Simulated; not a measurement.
C3H2S2, singlet: a pair in one relaxed arrangement.

in.yaml

```yaml
crystal:
  periodic: [false, false, false]
  atoms:
    - {symbol: C, position_ang: [0.398611, 0.404842, -1.580562]}
    - {symbol: C, position_ang: [-0.467134, -0.421638, -1.558699]}
    - {symbol: H, position_ang: [1.168653, 1.139666, -1.600961]}
    - {symbol: H, position_ang: [-1.237149, -1.156460, -1.536945]}
    - {symbol: S, position_ang: [1.154431, 1.090399, 2.060440]}
    - {symbol: C, position_ang: [0.045682, 0.011196, 2.092951]}
    - {symbol: S, position_ang: [-1.063094, -1.068005, 2.123876]}
basis:
  gaussian: {orbitals: "def2-TZVPPD.json"}
hamiltonian: {xc: {name: B3LYP}, dispersion: d4}
```

The basis file named in the input lies beside it (Basis Set Exchange, JSON).

Launched with

```bash
dft run in.yaml --threads 4 --pin off --events-out ev --progress --plain --max-ram 9574MiB
```

Output of the program:

```
Functional definition: B3LYP
  name "B3LYP"
  cite "Stephens, Devlin, Chabalowski & Frisch, J. Phys. Chem. 98, 11623 (1994) doi:10.1021/j100096a001"
  cite "Becke, Phys. Rev. A 38, 3098 (1988) doi:10.1103/PhysRevA.38.3098"
  cite "Lee, Yang & Parr, Phys. Rev. B 37, 785 (1988) doi:10.1103/PhysRevB.37.785"
  cite "Vosko, Wilk & Nusair, Can. J. Phys. 58, 1200 (1980) doi:10.1139/p80-159"
  parameter a0 = 0.2
  parameter ax = 0.72
  parameter ac = 0.81
  exchange = (1 - a0 - ax)*slater_x + ax*b88_x + a0*exact_x
  correlation = (1 - ac)*vwn_rpa_c + ac*lyp_c
1328 factors; their error is unknown
mean field evaluation 1: about -24806.6986 eV, gradient 5.9e1 eV
mean field evaluation 2: about -24793.5075 eV, gradient 9.0e1 eV
mean field evaluation 4: about -24814.8469 eV, gradient 3.9e0 eV
mean field evaluation 8: about -24814.8854 eV, gradient 5.2e-2 eV
mean field evaluation 16: about -24814.9268 eV, gradient 4.6e-4 eV
mean field -24814.92684638 eV, -911.9317414431 hartree, gradient 2.4e-5 eV, S^2 0.000000; 0 other end points of the search recorded, 0 dependent functions left out
reference -24814.92715827 eV, -911.9317529046 hartree; 26, 26 occupied and 221, 221 virtual orbitals, 1328 factors
Total energy: -24815.19348081 eV, -911.9415400776 hartree
```

The run took about 3.5 s on 4 CPU threads of an Arm Neoverse V1 (shared host).
